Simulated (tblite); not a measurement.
# C3H6S (thietane) at GFN2-xTB

We compute energy and forces of C3H6S (thietane). Input form: an ASE script.

Program for the calculation: tblite 0.8.0.

12 further runs of the same task are left out: 12 set aside as unsound or not needed.

## Step 1: The system as given

C3H6S: 10 atoms, total charge 0, spin state singlet. As SMILES, `C1CSC1`. The coordinates come from a PBE0-D4/def2-TZVP relaxation.

Bond lengths: C1–C2 1.533 Å, C2–S3 1.830 Å, C1–C4 1.533 Å, S3–C4 1.830 Å, C1–H5 1.093 Å, C1–H6 1.091 Å, C2–H7 1.092 Å, C2–H8 1.089 Å, C4–H9 1.089 Å, C4–H10 1.092 Å. Some angles: C1–C2–S3 90.9°, C2–C1–C4 96.0°, C2–S3–C4 77.0°, C1–C4–S3 90.9°, C1–C2–H7 113.4°, C1–C2–H8 116.6°, S3–C2–H7 111.0°, S3–C2–H8 114.5°, C2–C1–H5 115.7°, C2–C1–H6 110.3°.

## Step 2: Energy and gradient at GFN2-xTB

Contents of xtb_job.py:

```python
# GFN2-xTB energy and gradient with ASE
import json
import numpy as np
from ase import Atoms
from tblite.ase import TBLite
from ase.units import kcal, mol as mol_
from ase.units import Debye

system = Atoms(
    symbols=["C", "C", "S", "C", "H", "H", "H", "H", "H", "H"],
    positions=[
        [-0.553650, 0.401340, -0.248380],
        [-0.269940, -1.103970, -0.307740],
        [0.943050, -0.957110, 1.055030],
        [0.727570, 0.775450, 0.505620],
        [-0.696780, 0.894710, -1.212880],
        [-1.428770, 0.596740, 0.373390],
        [0.217860, -1.417360, -1.232630],
        [-1.107750, -1.767310, -0.096730],
        [0.624440, 1.496320, 1.315660],
        [1.543970, 1.081200, -0.151340],
    ],
)
start = system.get_positions()

system.calc = TBLite(method="GFN2-xTB", accuracy=0.1, verbosity=0)
print(f"E: {system.get_potential_energy() / (kcal / mol_):.6f} kcal/mol")
print(f"Dipole: {np.linalg.norm(system.get_dipole_moment()) / Debye:.4f} D")
for a, q in zip(system, system.get_charges()):
    print(f"{a.symbol}{a.index + 1} {q:+.4f}")
print("Forces (eV/angstrom):")
for a, F in zip(system, system.get_forces()):
    print(f"{a.symbol:<2} {F[0]:11.6f} {F[1]:11.6f} {F[2]:11.6f}")
json.dump(dict(energy=system.get_potential_energy(), forces=system.get_forces().tolist(), dipole=system.get_dipole_moment().tolist(), charges=system.get_charges().tolist(),
               symbols=system.get_chemical_symbols(), start=start.tolist(), final=system.positions.tolist()), open("results.json", "w"))
```

Started as:

```console
$ python xtb_job.py
```

**Question.** What will come out? Wanted: total energy; dipole moment; largest force on an atom.

**Answer.** As computed:

Level: GFN2-xTB.

| quantity | value |
| --- | --- |
| total energy | -12.70371 Eh |
| dipole moment | 2.63 D |
| largest force on an atom | 0.242 eV/Å |

In words: Mulliken charges run from -0.19 on S3 to +0.04 on H6. Experiment gives 1.85 D for the dipole moment (NIST CCCBDB), so the computed value is 0.78 D (42 %) too high.

**Sources of the measured values.**

NIST CCCBDB quotes, for the gas: dipole moment 1.85 D.

The tblite run behind this (10 atoms in its input) took 0.2 s of wall time on one thread of Intel Xeon Platinum 8259CL (Skylake/Cascade Lake). The host was shared with other jobs.
